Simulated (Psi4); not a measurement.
# NH3 (ammonia) at HSE06/def2-TZVPPD

What is the vertical singlet–triplet gap of NH3 (ammonia) at HSE06/def2-TZVPPD? 

The results are computed with Psi4 1.11.

2 further runs of the same task are left out: 2 set aside as unsound or not needed.

**What was measured.**

From NIST CCCBDB, for the gas: dipole moment 1.47 D.

How close the calculation comes is told below.

## (1) The molecule

NH3: 4 atoms, total charge 0, spin state singlet. SMILES: `N`. The coordinates come from a PBE0-D4/def2-TZVP relaxation.

Bond lengths: N1–H2 1.013 Å, N1–H3 1.013 Å, N1–H4 1.013 Å. Angles: H2–N1–H3 107.1°, H2–N1–H4 107.1°, H3–N1–H4 107.1°.

## (2) The energy at HSE06/def2-TZVPPD

The input, input.json:

```json
{
  "schema_name": "qcschema_input",
  "schema_version": 1,
  "molecule": {
    "schema_name": "qcschema_molecule",
    "schema_version": 2,
    "symbols": ["N", "H", "H", "H"],
    "geometry": [-0.13211075, 0.47142998, 0.20962732, 0.92685397, -0.57035714, 1.41574502, -1.67709414, -0.57058391, -0.22470733, 0.88235092, 0.66949217, -1.400665],
    "molecular_charge": 0,
    "molecular_multiplicity": 1,
    "fix_symmetry": "c1",
    "fix_com": true,
    "fix_orientation": true
  },
  "driver": "energy",
  "model": {
    "method": "hse06",
    "basis": "def2-TZVPPD"
  },
  "keywords": {
    "reference": "rks",
    "puream": true,
    "e_convergence": 1e-09,
    "d_convergence": 1e-08,
    "scf_type": "pk",
    "dft_radial_points": 99,
    "dft_spherical_points": 590,
    "scf_properties": ["WIBERG_LOWDIN_INDICES", "QUADRUPOLE", "MULLIKEN_CHARGES"]
  }
}
```

On the command line:

```console
$ psi4 --qcschema input.json -n 1 --memory 2200MB
```

stdout:

```text
[...]
  Running in c1 symmetry.
[...]
  Nuclear repulsion =   11.949539017705407
[...]
  Multiplicity = 1
[...]
  Nalpha       = 5
  Nbeta        = 5
[...]
    Number of basis functions: 88
[...]
   @RKS iter   1:   -56.27664250855803   -1.68921e-01   8.88511e-03 ADIIS/DIIS
[...]
   @RKS iter   8:   -56.52227106857150   -1.28892e-11   2.51156e-09 DIIS
[...]
    Orbital Energies [Eh]
    ---------------------
    Doubly Occupied:
       1A    -14.344893     2A     -0.860543     3A     -0.461178
       4A     -0.461174     5A     -0.267705
[...]
  @RKS Final Energy:   -56.52227106857150
   => Energetics <=
    Nuclear Repulsion Energy =             11.9495390177054066
    One-Electron Energy =                 -99.6811081248751094
    Two-Electron Energy =                  37.4113417133072730
    DFT Exchange-Correlation Energy =      -6.2020436747090670
    Empirical Dispersion Energy =           0.0000000000000000
    VV10 Nonlocal Energy =                  0.0000000000000000
    Total Energy =                        -56.5222710685714986
[...]
 Multipole Moments:
 ------------------------------------------------------------------------------------
     Multipole            Electronic (a.u.)      Nuclear  (a.u.)        Total (a.u.)
 ------------------------------------------------------------------------------------
 L = 1.  Multiply by 2.5417464519 to convert [e a0] to [Debye]
 Dipole X            :          0.9398730           -0.7926645            0.1472085
 Dipole Y            :         -3.3538890            2.8285610           -0.5253280
 Dipole Z            :         -1.4913543            1.2577639           -0.2335904
 Magnitude           :                                                    0.5934681
 L = 2.  Multiply by 1.3450342976 to convert [e a0^2] to [Debye ang]
 Quadrupole XX       :         -9.4223695            4.5724189           -4.8499505
 Quadrupole XY       :         -0.0051052            0.5830454            0.5779402
[...]
  Mulliken Charges: (a.u.)
   Center  Symbol    Alpha    Beta     Spin     Total
       1     N     3.65467  3.65467  0.00000 -0.30933
       2     H     0.44844  0.44844  0.00000  0.10311
       3     H     0.44844  0.44844  0.00000  0.10311
       4     H     0.44845  0.44845  0.00000  0.10311
   Total alpha =  5.00000, Total beta =  5.00000, Total charge =  0.00000
  Wiberg Bond Indices using Orthogonal Lowdin Orbitals:
[...]
```

The result, in JSON:

```text
{
 "driver": "energy",
 "model": {
  "method": "hse06",
  "basis": "def2-TZVPPD"
 },
 "success": true,
 "return_result": -56.5222710685715,
 "properties": {
  "calcinfo_nbasis": 88,
  "calcinfo_nmo": 88,
  "calcinfo_nalpha": 5,
  "calcinfo_nbeta": 5,
  "calcinfo_natom": 4,
  "nuclear_repulsion_energy": 11.949539017705407,
  "return_energy": -56.5222710685715,
  "scf_one_electron_energy": -99.68110812487511,
  "scf_two_electron_energy": 37.41134171330727,
  "scf_xc_energy": -6.202043674709067,
  "scf_dipole_moment": [0.14720849632505018, -0.5253280169356813, -0.23359041842082595],
  "scf_total_energy": -56.5222710685715,
  "scf_iterations": 8
 }
}
```

It took 32 s on 1 thread of Intel Xeon at 2.50GHz (Skylake/Cascade Lake), shared host; peak memory 0.96 GiB.

## (3) The triplet: energy and gradient at UHSE06/def2-TZVPPD

The input, h3n.inp:

```
memory 2.2 GB

molecule m {
  0 3
  N     -0.069910     0.249470     0.110930
  H      0.490470    -0.301820     0.749180
  H     -0.887480    -0.301940    -0.118910
  H      0.466920     0.354280    -0.741200
  symmetry c1
  no_reorient
  no_com
}

set {
  reference uks
  puream true
  e_convergence 1e-09
  d_convergence 1e-08
  scf_type pk
  dft_radial_points 99
  dft_spherical_points 590
  maxiter 100
}

E, wfn = gradient('hse06/def2-TZVPPD', return_wfn=True)
oeprop(wfn, 'LOWDIN_CHARGES', 'DIPOLE', 'WIBERG_LOWDIN_INDICES')
print_variables()
```

On the command line:

```console
$ psi4 h3n.inp h3n.out -n 1
```

h3n.out:

```text
[...]
  Running in c1 symmetry.
[...]
  Nuclear repulsion =   11.949539011427511
[...]
  Multiplicity = 3
[...]
  Nalpha       = 6
  Nbeta        = 4
[...]
    Number of basis functions: 88
[...]
   @UKS iter   1:   -56.22541796783271   -1.17696e-01   4.62054e-03 DIIS/ADIIS
[...]
   @UKS iter   9:   -56.29312587560053   -1.78346e-11   6.88836e-09 DIIS
[...]
   @S^2 Observed:                2.002356661E+00
[...]
    Orbital Energies [Eh]
    ---------------------
    Alpha Occupied:
       1A    -14.548682     2A     -1.039820     3A     -0.610804
       4A     -0.610800     5A     -0.512686     6A     -0.090730
    Alpha Virtual:
       7A      0.004350     8A      0.004351     9A      0.047217
      10A      0.072984    11A      0.072985    12A      0.106091
      13A      0.118905    14A      0.118907    15A      0.182841
      16A      0.222921    17A      0.222922    18A      0.248749
      19A      0.303118    20A      0.303119    21A      0.332356
      22A      0.373185    23A      0.373186    24A      0.468032
      25A      0.490076    26A      0.541760    27A      0.541763
[...]
  @UKS Final Energy:   -56.29312587560053
   => Energetics <=
    Nuclear Repulsion Energy =             11.9495390114275111
    One-Electron Energy =                 -98.0161130482225929
    Two-Electron Energy =                  35.8644262229079445
    DFT Exchange-Correlation Energy =      -6.0909780617133844
    Empirical Dispersion Energy =           0.0000000000000000
    VV10 Nonlocal Energy =                  0.0000000000000000
    Total Energy =                        -56.2931258756005306
[...]
  -Total Gradient:
     Atom            X                  Y                   Z
    ------   -----------------  -----------------  -----------------
       1       -0.010331639562     0.036863059167     0.016388825263
       2       -0.018018083546    -0.002238224721    -0.041578532066
       3        0.045285531572    -0.002231208535    -0.001698307198
       4       -0.016939245102    -0.032380930629     0.026893606282
[...]
 Multipole Moments:
 ------------------------------------------------------------------------------------
     Multipole            Electronic (a.u.)      Nuclear  (a.u.)        Total (a.u.)
 ------------------------------------------------------------------------------------
 L = 1.  Multiply by 2.5417464519 to convert [e a0] to [Debye]
 Dipole X            :          0.7250508           -0.7926645           -0.0676137
 Dipole Y            :         -2.5873053            2.8285610            0.2412557
 Dipole Z            :         -1.1504944            1.2577639            0.1072695
 Magnitude           :                                                    0.2725485
[...]
```

It took 62 s on 1 thread of Intel Xeon at 2.50GHz (Skylake/Cascade Lake), shared host; peak memory 0.96 GiB.

## (4) Results

Level: HSE06/def2-TZVPPD.

| quantity | value |
| --- | --- |
| singlet: total energy | -56.52227 Eh |
| singlet: dipole moment | 1.51 D |
| singlet: HOMO energy | -7.28 eV |
| singlet: LUMO energy | 0.02 eV |
| singlet: HOMO–LUMO gap | 7.31 eV |
| triplet: total energy | -56.29313 Eh |
| triplet: dipole moment | 0.69 D |
| triplet: HOMO energy (highest over α and β) | -2.47 eV |
| triplet: ⟨S²⟩ | 2.002 |
| triplet: largest force on an atom | 2.333 eV/Å |
| vertical energy of the triplet above the singlet | 6.235 eV |

**Reading.** At this shape the triplet lies 6.24 eV (144 kcal/mol) above the singlet. At HSE06/def2-TZVPPD: The measured dipole moment is 1.47 D (NIST CCCBDB); the computed value is 0.04 D (2.6 %) too high.
